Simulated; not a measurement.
**BH3+ (doublet): correlated methods under varied settings**

Aim: run BH3+ (doublet) at one geometry under a spread of methods and options, and see what each costs and gives.

Computed with an electronic-structure code, Gaussian basis. Level: the settings change from run to run.

14 further runs of the same task are left out: 2 for a known fault of the program, 8 that didn't finish, 4 set aside as unsound or not needed.

## (1) The system

The geometry is a PBE0/def2-TZVP stationary point (not a proven minimum).

4 atoms, charge 1, spin multiplicity 2.

Atoms are counted from 1 here; the program's logs count them from 0.

Bond lengths: B1–H2 1.276 Å, B1–H3 1.174 Å, B1–H4 1.276 Å. Angles: H2–B1–H3 145.8°, H2–B1–H4 68.5°, H3–B1–H4 145.8°.

## (2) CCSDT(Q)/B on ROHF/def2-SVPD

The input, in.yaml:

```yaml
crystal:
  periodic: [false, false, false]
  atoms:
    - {symbol: B, position_ang: [0.000000, 0.000000, 0.068140]}
    - {symbol: H, position_ang: [0.000000, 0.717784, -0.986606]}
    - {symbol: H, position_ang: [0.000000, 0.000000, 1.242354]}
    - {symbol: H, position_ang: [0.000000, -0.717784, -0.986606]}
basis:
  gaussian: {orbitals: def2-SVPD}
total_charge: 1
magnetization: {spin_polarized: false, initial_magnetization: 1}
correlation: {method: ccsdt_q_b, electrons: outside_noble_gas}
scf: {lower_state_search: off}
```

Command:

```console
dft run in.yaml --threads 1 --pin off --events-out ev --progress --plain --max-ram 2393MiB
```

Output, shortened:

```text
Functional definition: HF
  name "HF"
  cite "Fock, Z. Phys. 61, 126 (1930) doi:10.1007/BF01340294"
  parent pbe
[...]
729 factors; integrals over basis functions are off by at most 2.4e-7 eV
[...]
mean field -706.25210604 eV, -25.9542861822 hartree, gradient 2.7e-6 eV, S^2 0.750000; 0 other end points of the search recorded, 0 dependent functions left out
1 core orbitals not correlated: weight in the atoms' cores, before any rotation towards them, 1.000 or more for the frozen orbitals, at most 0.000 for the correlated occupied ones
reference -706.25210604 eV, -25.9542861822 hartree; 3, 2 occupied and 40, 41 virtual orbitals, 729 factors
second order -1.99436867 eV of doubles, -0.07200686 eV of singles
cycle   1  -2.47480852 eV  change   -4.1e-1 eV  update   4.5e-2
[...]
cycle  12  -2.67621954 eV  change    1.6e-9 eV  update   3.2e-7
perturbative correction -0.00052959 eV, -0.0000194622 hartree
Total energy: -708.92885518 eV, -26.0526548987 hartree
Checks for a lower state left out: stability, starts, cluster_reference, orbital_swaps, neighbouring_geometries, increment
```

Wall time 11 s (1 thread of Arm Neoverse V1, shared host).

From the report: correlation -2.6767 eV; T1 0.017; largest double amplitude 0.05.

## (3) MRCISD+Q(relaxed)(3,9)/6-31G

Changes to in.yaml since step 2:

```diff
@@ -8,6 +8,6 @@
 basis:
-  gaussian: {orbitals: def2-SVPD}
+  gaussian: {orbitals: 6-31G}
 total_charge: 1
 magnetization: {spin_polarized: false, initial_magnetization: 1}
-correlation: {method: ccsdt_q_b, electrons: outside_noble_gas}
-scf: {lower_state_search: off}
+correlation: {method: fic_mrcisd_q_relaxed, electrons: outside_noble_gas, active_space: {window: {electrons: 3, orbitals: 9}}}
+scf: {lower_state_search: full}
```

The command is unchanged.

Output, shortened:

```text
Functional definition: HF
  name "HF"
  cite "Fock, Z. Phys. 61, 126 (1930) doi:10.1007/BF01340294"
  parent pbe
[...]
222 factors; integrals over basis functions are off by at most 3.9e-4 eV
[...]
mean field -706.17884981 eV, -25.9515940653 hartree, gradient 1.5e-6 eV, S^2 0.750000; 3 other end points of the search recorded, 0 dependent functions left out
reference -706.17884981 eV, -25.9515940653 hartree; 4, 3 occupied and 11, 12 virtual orbitals, 222 factors
state -707.04985382 eV, -25.9836028721 hartree
contracted CI cycle   1: correlation -0.00000000 eV, -0.0000000000 hartree, residual 6.23e0 eV
contracted CI cycle   2: correlation -0.77359275 eV, -0.0284290091 hartree, residual 1.29e0 eV
contracted CI cycle   3: correlation -0.81389150 eV, -0.0299099609 hartree, residual 3.81e-1 eV
contracted CI cycle   4: correlation -0.81666067 eV, -0.0300117261 hartree, residual 1.45e-1 eV
contracted CI cycle   5: correlation -0.81708352 eV, -0.0300272656 hartree, residual 5.25e-2 eV
[...]
contracted CI cycle   6: correlation -1.01593161 eV, -0.0373347980 hartree, residual 2.45e-2 eV
contracted CI cycle   7: correlation -1.01594321 eV, -0.0373352243 hartree, residual 9.48e-3 eV
contracted CI cycle   8: correlation -1.01594490 eV, -0.0373352866 hartree, residual 3.58e-3 eV
contracted CI cycle   9: correlation -1.01594516 eV, -0.0373352960 hartree, residual 1.26e-3 eV
contracted CI cycle  10: correlation -1.01594519 eV, -0.0373352972 hartree, residual 4.37e-4 eV
state -706.84847485 eV, -25.9762023318 hartree; corrected -707.89066059 eV, -26.0145019511 hartree
state -706.84847485 eV, -25.9762023318 hartree; corrected -707.89066059 eV, -26.0145019511 hartree
the orbitals are reached from a further start. From the first start the search ends at -707.04985370 eV, -25.9836028677 hartree
WARN: 1 active orbitals are nearly empty or full. The corrections depend on them more than the energy does, and are more stable in an active space without them
WARN: the results are in doubt because another end's mean lies 0.201 eV lower, and its corrected mean 0.006 eV higher
Total energy: -707.89066059 eV, -26.0145019511 hartree
In doubt: another end's mean lies 0.201 eV lower, and its corrected mean 0.006 eV higher
```

It took 4.1 s on 1 thread of Arm Neoverse V1, shared host; peak memory 0.31 GiB.

From the report: 117 determinants; active occupations 1.97, 1.00, 0.02, 0.00, 0.00, 0.00, 0.00, 0.00, 0.00. The program marks this result as in doubt; its last lines say why.

## (4) CCSDT(Q)/B/6-31++G**

The input, in.yaml:

```yaml
crystal:
  periodic: [false, false, false]
  atoms:
    - {symbol: B, position_ang: [0.000000, 0.000000, 0.068140]}
    - {symbol: H, position_ang: [0.000000, 0.717784, -0.986606]}
    - {symbol: H, position_ang: [0.000000, 0.000000, 1.242354]}
    - {symbol: H, position_ang: [0.000000, -0.717784, -0.986606]}
basis:
  gaussian: {orbitals: "6-31++G**"}
total_charge: 1
magnetization: {spin_polarized: false, initial_magnetization: 1}
hamiltonian: {xc: {name: B3LYP}}
correlation: {method: ccsdt_q_b, electrons: outside_noble_gas}
output: {forces: true}
```

The command is unchanged.

Output, shortened:

```text
Functional definition: B3LYP
  name "B3LYP"
  cite "Stephens, Devlin, Chabalowski & Frisch, J. Phys. Chem. 98, 11623 (1994) doi:10.1021/j100096a001"
  cite "Becke, Phys. Rev. A 38, 3098 (1988) doi:10.1103/PhysRevA.38.3098"
  cite "Lee, Yang & Parr, Phys. Rev. B 37, 785 (1988) doi:10.1103/PhysRevB.37.785"
  cite "Vosko, Wilk & Nusair, Can. J. Phys. 58, 1200 (1980) doi:10.1139/p80-159"
[...]
614 factors; integrals over basis functions are off by at most 2.0e-7 eV
[...]
mean field -712.20086467 eV, -26.1728990294 hartree, gradient 3.3e-6 eV, S^2 0.750000; 0 other end points of the search recorded, 0 dependent functions left out
[...]
1 core orbitals not correlated: weight in the atoms' cores, before any rotation towards them, 1.000 or more for the frozen orbitals, at most 0.000 for the correlated occupied ones
reference -706.71157583 eV, -25.9711713855 hartree; 3, 2 occupied and 33, 34 virtual orbitals, 614 factors
second order -2.01268676 eV of doubles, -0.11610252 eV of singles
cycle   1  -2.47712339 eV  change   -3.5e-1 eV  update   4.0e-2
[...]
cycle  12  -2.64941328 eV  change    3.3e-9 eV  update   2.7e-7
perturbative correction -0.00043190 eV, -0.0000158720 hartree
[...]
Total energy: -709.36142101 eV, -26.0685513997 hartree
Atom 0 at     0.000000     0.000000     0.068140 Å, force     0.000000    -0.000000    -0.277317 eV/Å
Atom 1 at     0.000000     0.717784    -0.986606 Å, force    -0.000000    -0.091793     0.248257 eV/Å
Atom 2 at     0.000000     0.000000     1.242354 Å, force     0.000000     0.000000    -0.219198 eV/Å
Atom 3 at     0.000000    -0.717784    -0.986606 Å, force    -0.000000     0.091793     0.248257 eV/Å
Dipole moment:     0.000000     0.000000    -0.227144 e Å
```

Run time: 27 s. Hardware: 1 thread of Arm Neoverse V1, shared host; peak memory 0.54 GiB.

From the report: correlation -2.6498 eV; T1 0.016; largest double amplitude 0.04. The orbitals are Kohn-Sham ones, so correlation energy and T1 don't compare with those on Hartree-Fock orbitals.

## (5) The runs in one table

 † marks a result that the program doubts.

```tsv
level	correlated	functions	energy (eV)	time
CCSDT(Q)/B on ROHF/def2-SVPD	outside noble gas	44	-708.9289	11 s
MRCISD+Q(relaxed)(3,9)/6-31G †	outside noble gas	15	-707.8907	4.1 s
CCSDT(Q)/B/6-31++G** (on B3LYP orbitals)	outside noble gas	37	-709.3614	27 s
```

## (6) Results

```
quantity                                           value
    runs                                               3
quickest           MRCISD+Q(relaxed)(3,9)/6-31G †, 4.1 s
 slowest  CCSDT(Q)/B/6-31++G** (on B3LYP orbitals), 27 s
```

Total energies in different bases, with other cores or another treatment of relativity can't be set against each other. CCSDT(Q)/B/6-31++G** (on B3LYP orbitals) took 7 times as long as MRCISD+Q(relaxed)(3,9)/6-31G †; the jobs differ in more than the method.
